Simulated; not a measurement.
System: NH, charge 0, triplet. NH (SMILES [NH], triplet).
B3LYP-D3(BJ)/def2-TZVP minimum from the program:
```
N
H 1 1.0419
```
Charge 0, spin multiplicity 3.

Total energies in hartree. Open shells are spin-unrestricted; no spin-orbit coupling. Correlated methods leave the cores frozen. No relativity. For partners of very few electrons the exact lower level stands in for a higher one.

```tsv
species	HF/cc-pVTZ	CCSD(T)/cc-pVTZ	HF/cc-pVQZ	CCSD(T)/cc-pVQZ	CCSD(T)/cc-pV5Z	CCSDT(Q)/cc-pV5Z
1: NH (SMILES [NH], triplet)	-54.98107	-55.14068	-54.98497	-55.15456	-55.15895	-55.15950
2: N (quartet)	-54.40069	-54.51471	-54.40372	-54.52482	-54.52794	-54.52831
3: H (doublet)	-0.49981	-0.49981	-0.49995	-0.49995	-0.49999	-0.49999
```

Task: Work out the enthalpy of formation at 298 K (by atomisation, with harmonic B3LYP-D3(BJ) thermal terms and the atoms' measured values of the G2/97 table; no spin-orbit terms) in kcal/mol: take Hartree-Fock from cc-pVQZ, extrapolate the CCSD(T) correlation energy as X^-3 (X = 3, 4), and add CCSDT(Q) - CCSD(T) in cc-pV5Z. The further terms named in the bracket sum to +0.26903 hartree. 1 hartree = 627.51 kcal/mol.

Result: 
Species 1: correlation (64·(-0.16959) - 27·(-0.15961))/37 = -0.17687; step -0.00055; E1 = -54.98497 + (-0.17687) + (-0.00055) = -55.16239
Species 2: correlation (64·(-0.12110) - 27·(-0.11402))/37 = -0.12627; step -0.00037; E2 = -54.40372 + (-0.12627) + (-0.00037) = -54.53036
Species 3: correlation (64·(0.00000) - 27·(0.00000))/37 = 0.00000; step +0.00000; E3 = -0.49995 + (0.00000) + (+0.00000) = -0.49995
+1·E1 -1·E2 -1·E3 +0.26903 = 0.13695 hartree = 85.9 kcal/mol. Measured: 85.2 kcal/mol, 356.5 kJ/mol (G2/97 table in ASE (Curtiss et al.)). The composite differs from it by +0.7 kcal/mol; core, relativistic and spin-orbit terms are not in it.
